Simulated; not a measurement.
# BH4+ (singlet): one geometry, many settings

Aim: run BH4+ (singlet) at one geometry under a spread of methods and options, and see what each costs and gives.

The runs use an electronic-structure code, Gaussian basis; the settings change from run to run.

9 further runs of the same task are left out: 3 that didn't finish, 6 set aside as unsound or not needed.

### 1 The system

The geometry is a PBE0/def2-TZVP stationary point (not a proven minimum).

5 atoms, charge 1, spin multiplicity 1.

Atoms are counted from 1 here; the program's logs count them from 0.

Bond lengths: B1–H2 1.210 Å, B1–H3 1.210 Å, B1–H4 1.210 Å, B1–H5 1.210 Å. Angles: H2–B1–H3 90.0°, H2–B1–H4 90.0°, H2–B1–H5 180.0°, H3–B1–H4 180.0°, H3–B1–H5 90.0°, H4–B1–H5 90.0°.

### 2 BCCD on UHF/cc-pVDZ

Contents of in.yaml:

```yaml
crystal:
  periodic: [false, false, false]
  atoms:
    - {symbol: B, position_ang: [0.000000, 0.000000, 0.000000]}
    - {symbol: H, position_ang: [-0.015583, 0.861426, 0.849833]}
    - {symbol: H, position_ang: [-0.021323, -0.849967, 0.861171]}
    - {symbol: H, position_ang: [0.021323, 0.849967, -0.861171]}
    - {symbol: H, position_ang: [0.015583, -0.861426, -0.849833]}
basis:
  gaussian: {orbitals: cc-pVDZ}
total_charge: 1
magnetization: {spin_polarized: true, initial_magnetization: 0}
correlation: {method: bccd, electrons: outside_noble_gas}
output: {forces: true}
```

Command:

```
$ dft run in.yaml --threads 1 --pin off --events-out ev --progress --plain --max-ram 2176MiB
```

The log of the run (excerpt; [...] marks lines left out):

```text
Functional definition: HF
  name "HF"
  cite "Fock, Z. Phys. 61, 126 (1930) doi:10.1007/BF01340294"
  parent pbe
[...]
305 factors; integrals over basis functions are off by at most 9.1e-4 eV
[...]
mean field -722.57011777 eV, -26.5539620524 hartree, gradient 6.0e-7 eV, S^2 0.000000; 1 other end points of the search recorded, 0 dependent functions left out
1 core orbitals not correlated: weight in the atoms' cores, before any rotation towards them, 1.000 or more for the frozen orbitals, at most 0.000 for the correlated occupied ones
reference -722.57011777 eV, -26.5539620524 hartree; 3, 3 occupied and 30, 30 virtual orbitals, 305 factors
second order -2.90416233 eV of doubles, -0.00000000 eV of singles
cycle   1  -3.41896383 eV  change   -5.1e-1 eV  update   5.1e-2
[...]
cycle   9  -3.61168327 eV  change    2.5e-8 eV  update   6.4e-7
[...]
Total energy: -726.18180104 eV, -26.6866889645 hartree
Atom 0 at     0.000000     0.000000     0.000000 Å, force    -0.000000    -0.000000     0.000000 eV/Å
Atom 1 at    -0.015583     0.861426     0.849833 Å, force    -0.004275     0.236334     0.233154 eV/Å
Atom 2 at    -0.021323    -0.849967     0.861171 Å, force    -0.005850    -0.233189     0.236262 eV/Å
Atom 3 at     0.021323     0.849967    -0.861171 Å, force     0.005850     0.233189    -0.236262 eV/Å
Atom 4 at     0.015583    -0.861426    -0.849833 Å, force     0.004275    -0.236334    -0.233154 eV/Å
Dipole moment:     0.000000    -0.000000    -0.000000 e Å
```

It took 1.1 s on 1 thread of Arm Neoverse V1, shared host.

From the report: ⟨S²⟩ of the determinant 0.000 (pure singlet: 0.00); correlation -3.6117 eV; largest double amplitude 0.10.

### 3 HF/STO-3G

in.yaml: that of step 2 with these lines changed.

```diff
@@ -9,6 +9,6 @@
 basis:
-  gaussian: {orbitals: cc-pVDZ}
+  gaussian: {orbitals: STO-3G}
 total_charge: 1
 magnetization: {spin_polarized: true, initial_magnetization: 0}
-correlation: {method: bccd, electrons: outside_noble_gas}
-output: {forces: true}
+hamiltonian: {xc: hf}
+output: {orbitals: {seedname: orbitals}}
```

Same command.

The log of the run:

```text
Functional definition: HF
  name "HF"
  cite "Fock, Z. Phys. 61, 126 (1930) doi:10.1007/BF01340294"
  parent pbe
  exchange = exact_x
  correlation = 0
114 factors; integrals over basis functions are off by at most 6.3e-6 eV
mean field evaluation 1: about -713.7631 eV, gradient 6.8e0 eV
mean field evaluation 2: about -713.7557 eV, gradient 6.7e0 eV
mean field evaluation 4: about -714.1391 eV, gradient 9.1e-2 eV
mean field evaluation 8: about -714.1391 eV, gradient 2.1e-5 eV
mean field -714.13906489 eV, -26.2441265740 hartree, gradient 2.1e-5 eV, S^2 0.000000; 0 other end points of the search recorded, 0 dependent functions left out
reference -714.13906489 eV, -26.2441265740 hartree; 4, 4 occupied and 5, 5 virtual orbitals, 114 factors
Total energy: -714.13906489 eV, -26.2441265740 hartree
```

Wall time 0.06 s (1 thread of Arm Neoverse V1, shared host).

From the report: ⟨S²⟩ of the determinant 0.000 (pure singlet: 0.00).

### 4 CCSD(T)/cc-pVDZ

in.yaml: that of step 3 with these lines changed.

```diff
@@ -9,6 +9,7 @@
 basis:
-  gaussian: {orbitals: STO-3G}
+  gaussian: {orbitals: cc-pVDZ}
 total_charge: 1
-magnetization: {spin_polarized: true, initial_magnetization: 0}
-hamiltonian: {xc: hf}
-output: {orbitals: {seedname: orbitals}}
+magnetization: {spin_polarized: false}
+hamiltonian: {xc: {name: B3LYP}, pseudopotentials: {relativity: scalar}}
+correlation: {method: ccsd_t, electrons: valence}
+accuracy: high
```

Launched as before.

The log of the run (excerpt; [...] marks lines left out):

```text
Functional definition: B3LYP
  name "B3LYP"
  cite "Stephens, Devlin, Chabalowski & Frisch, J. Phys. Chem. 98, 11623 (1994) doi:10.1021/j100096a001"
  cite "Becke, Phys. Rev. A 38, 3098 (1988) doi:10.1103/PhysRevA.38.3098"
  cite "Lee, Yang & Parr, Phys. Rev. B 37, 785 (1988) doi:10.1103/PhysRevB.37.785"
  cite "Vosko, Wilk & Nusair, Can. J. Phys. 58, 1200 (1980) doi:10.1139/p80-159"
[...]
740 factors; integrals over basis functions are off by at most 3.1e-9 eV
[...]
mean field -729.55193338 eV, -26.8105390438 hartree, gradient 3.0e-8 eV, S^2 0.000000; 0 other end points of the search recorded, 0 dependent functions left out
1 core orbitals not correlated: weight in the atoms' cores, before any rotation towards them, 1.000 or more for the frozen orbitals, at most 0.000 for the correlated occupied ones
reference -722.67731861 eV, -26.5579016105 hartree; 3, 3 occupied and 30, 30 virtual orbitals, 740 factors
second order -2.94473660 eV of doubles, -0.03928436 eV of singles
cycle   1  -3.48103286 eV  change   -5.0e-1 eV  update   4.9e-2
[...]
cycle  18  -3.66295710 eV  change  -6.5e-10 eV  update  6.2e-10
perturbative correction -0.07298427 eV, -0.0026821224 hartree
Total energy: -726.41325997 eV, -26.6951949235 hartree
Relativity: scalar
```

It took 1.4 s on 1 thread of Arm Neoverse V1, shared host.

From the report: correlation -3.7359 eV; T1 0.007; largest double amplitude 0.10. The orbitals are Kohn-Sham ones, so correlation energy and T1 don't compare with those on Hartree-Fock orbitals.

### 5 CCSD(T)/6-31G*

in.yaml: that of step 4 with these lines changed.

```diff
@@ -9,7 +9,7 @@
 basis:
-  gaussian: {orbitals: cc-pVDZ}
+  gaussian: {orbitals: "6-31G*"}
 total_charge: 1
 magnetization: {spin_polarized: false}
-hamiltonian: {xc: {name: B3LYP}, pseudopotentials: {relativity: scalar}}
-correlation: {method: ccsd_t, electrons: valence}
-accuracy: high
+hamiltonian: {xc: {name: PBE0}}
+correlation: {method: ccsd_t, electrons: outside_noble_gas}
+scf: {lower_state_search: off}
```

Launched as before.

The log of the run (excerpt; [...] marks lines left out):

```text
Functional definition: PBE0
  name "PBE0"
  cite "Adamo & Barone, J. Chem. Phys. 110, 6158 (1999) doi:10.1063/1.478522"
  cite "Perdew, Burke & Ernzerhof, Phys. Rev. Lett. 77, 3865 (1996) doi:10.1103/PhysRevLett.77.3865"
  parent pbe
[...]
267 factors; integrals over basis functions are off by at most 6.2e-4 eV
[...]
mean field -727.91687214 eV, -26.7504516514 hartree, gradient 6.4e-7 eV, S^2 0.000000; 0 other end points of the search recorded, 0 dependent functions left out
1 core orbitals not correlated: weight in the atoms' cores, before any rotation towards them, 1.000 or more for the frozen orbitals, at most 0.000 for the correlated occupied ones
reference -722.34407435 eV, -26.5456551100 hartree; 3, 3 occupied and 19, 19 virtual orbitals, 267 factors
second order -2.54790302 eV of doubles, -0.04015345 eV of singles
cycle   1  -3.03657831 eV  change   -4.5e-1 eV  update   4.9e-2
[...]
cycle   8  -3.21288086 eV  change    5.9e-6 eV  update   2.0e-6
perturbative correction -0.05481736 eV, -0.0020145010 hartree
Total energy: -725.61177257 eV, -26.6657408047 hartree
Checks for a lower state left out: stability, starts, cluster_reference, orbital_swaps, neighbouring_geometries, increment
```

Run time: 0.27 s. Hardware: 1 thread of Arm Neoverse V1, shared host.

From the report: correlation -3.2677 eV; T1 0.004; largest double amplitude 0.11. The orbitals are Kohn-Sham ones, so correlation energy and T1 don't compare with those on Hartree-Fock orbitals.

### 6 BCCD(T) on UHF/cc-pVDZ

in.yaml: that of step 5 with these lines changed.

```diff
@@ -9,7 +9,6 @@
 basis:
-  gaussian: {orbitals: "6-31G*"}
+  gaussian: {orbitals: cc-pVDZ}
 total_charge: 1
-magnetization: {spin_polarized: false}
-hamiltonian: {xc: {name: PBE0}}
-correlation: {method: ccsd_t, electrons: outside_noble_gas}
-scf: {lower_state_search: off}
+magnetization: {spin_polarized: true, initial_magnetization: 0}
+correlation: {method: bccd_t, electrons: valence}
+output: {forces: true}
```

The command is unchanged.

The log of the run (excerpt; [...] marks lines left out):

```text
Functional definition: HF
  name "HF"
  cite "Fock, Z. Phys. 61, 126 (1930) doi:10.1007/BF01340294"
  parent pbe
[...]
305 factors; integrals over basis functions are off by at most 9.1e-4 eV
[...]
mean field -722.57011777 eV, -26.5539620524 hartree, gradient 6.0e-7 eV, S^2 0.000000; 1 other end points of the search recorded, 0 dependent functions left out
1 core orbitals not correlated: weight in the atoms' cores, before any rotation towards them, 1.000 or more for the frozen orbitals, at most 0.000 for the correlated occupied ones
reference -722.57011777 eV, -26.5539620524 hartree; 3, 3 occupied and 30, 30 virtual orbitals, 305 factors
second order -2.90416233 eV of doubles, -0.00000000 eV of singles
cycle   1  -3.41896383 eV  change   -5.1e-1 eV  update   5.1e-2
[...]
cycle   9  -3.61168327 eV  change    2.5e-8 eV  update   6.4e-7
perturbative correction -0.07364508 eV, -0.0027064066 hartree
[...]
Total energy: -726.25544611 eV, -26.6893953711 hartree
Atom 0 at     0.000000     0.000000     0.000000 Å, force    -0.000000    -0.000000     0.000000 eV/Å
Atom 1 at    -0.015583     0.861426     0.849833 Å, force    -0.004658     0.257483     0.254018 eV/Å
Atom 2 at    -0.021323    -0.849967     0.861171 Å, force    -0.006373    -0.254056     0.257404 eV/Å
Atom 3 at     0.021323     0.849967    -0.861171 Å, force     0.006373     0.254056    -0.257404 eV/Å
Atom 4 at     0.015583    -0.861426    -0.849833 Å, force     0.004658    -0.257483    -0.254017 eV/Å
Dipole moment:     0.000000     0.000000    -0.000000 e Å
```

Run time: 1.3 s. Hardware: 1 thread of Arm Neoverse V1, shared host.

From the report: ⟨S²⟩ of the determinant 0.000 (pure singlet: 0.00); correlation -3.6853 eV; largest double amplitude 0.10.

### 7 BCCD/def2-TZVP

in.yaml: that of step 6 with these lines changed.

```diff
@@ -9,6 +9,6 @@
 basis:
-  gaussian: {orbitals: cc-pVDZ}
+  gaussian: {orbitals: def2-TZVP}
 total_charge: 1
 magnetization: {spin_polarized: true, initial_magnetization: 0}
-correlation: {method: bccd_t, electrons: valence}
-output: {forces: true}
+hamiltonian: {xc: {name: r2SCAN}}
+correlation: {method: bccd, electrons: outside_noble_gas, diis_vectors: 4}
```

Launched as before.

The log of the run (excerpt; [...] marks lines left out):

```text
Functional definition: r2SCAN
  name "r2SCAN"
  cite "Furness, Kaplan, Ning, Perdew & Sun, J. Phys. Chem. Lett. 11, 8208 (2020) doi:10.1021/acs.jpclett.0c02405"
  cite "Furness, Kaplan, Ning, Perdew & Sun, J. Phys. Chem. Lett. 11, 9248 (2020) doi:10.1021/acs.jpclett.0c03077"
  parent r2scan
[...]
394 factors; integrals over basis functions are off by at most 1.1e-3 eV
[...]
mean field -728.91888720 eV, -26.7872750257 hartree, gradient 4.4e-6 eV, S^2 0.000000; 0 other end points of the search recorded, 0 dependent functions left out
1 core orbitals not correlated: weight in the atoms' cores, before any rotation towards them, 1.000 or more for the frozen orbitals, at most 0.000 for the correlated occupied ones
reference -722.71475441 eV, -26.5592773508 hartree; 3, 3 occupied and 51, 51 virtual orbitals, 394 factors
second order -3.41387338 eV of doubles, -0.06551783 eV of singles
cycle   1  -3.94701779 eV  change   -4.7e-1 eV  update   4.8e-2
[...]
cycle   8  -4.12707910 eV  change    2.2e-6 eV  update   3.2e-6
Total energy: -726.84183350 eV, -26.7109447101 hartree
```

It took 2.3 s on 1 thread of Arm Neoverse V1, shared host.

From the report: ⟨S²⟩ of the determinant 0.000 (pure singlet: 0.00); correlation -4.1271 eV; largest double amplitude 0.10.

### 8 All runs side by side

Where basis and cores are those of an earlier FCI/cc-pVDZ run (-726.2755 eV), and the state is the same kind, the miss against it is given.

| level | correlated | functions | energy (eV) | from FCI (meV) | time |
| --- | --- | --- | --- | --- | --- |
| BCCD on UHF/cc-pVDZ | outside noble gas | 34 | -726.1818 | 93.7 | 1.1 s |
| HF/STO-3G |  | 9 | -714.1391 |  | 0.06 s |
| CCSD(T)/cc-pVDZ (on B3LYP orbitals, relativity set) | valence | 34 | -726.4133 |  | 1.4 s |
| CCSD(T)/6-31G* (on PBE0 orbitals) | outside noble gas | 23 | -725.6118 |  | 0.27 s |
| BCCD(T) on UHF/cc-pVDZ | valence | 34 | -726.2554 | 20.0 | 1.3 s |
| BCCD/def2-TZVP (on r2SCAN orbitals) | outside noble gas | 55 | -726.8418 |  | 2.3 s |

### 9 Results

| quantity | value |
| --- | --- |
| runs | 6 |
| quickest | HF/STO-3G, 0.06 s |
| slowest | BCCD/def2-TZVP (on r2SCAN orbitals), 2.3 s |

**Reading.** Total energies in different bases, with other cores or another treatment of relativity can't be set against each other. BCCD/def2-TZVP (on r2SCAN orbitals) took 38 times as long as HF/STO-3G; the jobs differ in more than the method. Among the correlated runs with a miss given, it spans +20 to +94 meV.
